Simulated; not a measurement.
**Property card for SiNi3**

SiNi$_{3}$:
```
SiNi3
1.0
    3.46444     0.00000     0.00000
    0.00000     3.46444     0.00000
    0.00000     0.00000     3.46444
Si Ni
1 3
Direct
  0.00000   0.00000   0.00000
  0.00000   0.50000   0.50000
  0.50000   0.00000   0.50000
  0.50000   0.50000   0.00000
```

Space group Pm-3m (No. 221), Cu3Au type; conventional cell a = b = c = 3.464 Å, α = β = γ = 90.00°.

Method: r²SCAN (plane waves, PAW). The cell and atoms are relaxed at this level. Other levels are named where they apply.

### Cell and energy

Volume per atom: 10.40 Å³
Density: 8.15 g/cm³
Formation energy from the elements (no fitted shifts): -0.44 eV/atom

### Electronic structure

- Electronic character = metallic (no gap)
- Density of states at the Fermi level = 0.53 states/eV per atom (mean over ±0.08 eV)

### Mechanics

- Bulk modulus (Birch–Murnaghan fit): 240 GPa
- Pressure derivative B′: 4.8

### Charges

- Bader charges: Si +0.46, Ni -0.15 e

Measured values beside these (the calculation is for a static lattice, so differences also hold thermal and zero-point effects unless the basis says static lattice):

| quantity | measured | r²SCAN | basis and source |
|---|---|---|---|
| a (Å) | 3.510 | 3.464 | temperature not stated; as given in Metallic Nickel Silicides: Experiments and Theory for NiSi and First Principles Calculations for Other Phases, arXiv:1602.05840 |

The cell was relaxed with r²SCAN under the symmetry of its start. No spin polarisation was allowed. The references are the lowest solids computed at this level, not always the standard phases.

Potentials: the later of the program's two PAW sets.
